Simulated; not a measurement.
In the unnamed program at the PBE level (PAW), V in the bcc (W type) structure (Im-3m) relaxes to a = 2.997 Å.

Electronic character: metallic (no gap).

The bulk modulus is 182 GPa.

Measured, for comparison: a (Å) 3.021 [static lattice; 0 K; as given in Daniel Mejia-Rodriguez, S. B. Trickey, Physical review. B. (2018), arXiv:1807.09216] against 2.997; B₀ (GPa) 161 [static lattice; 0 K; as given in H. Levämäki, M. P. J. Punkkinen, K. Kokko et al., Physical Review B (2014), arXiv:1402.3671] against 182. The calculation is for a static lattice.

The cell was relaxed with PBE under the symmetry of its start. The run is not spin-polarised.

Potentials: the earlier of the program's two PAW sets.
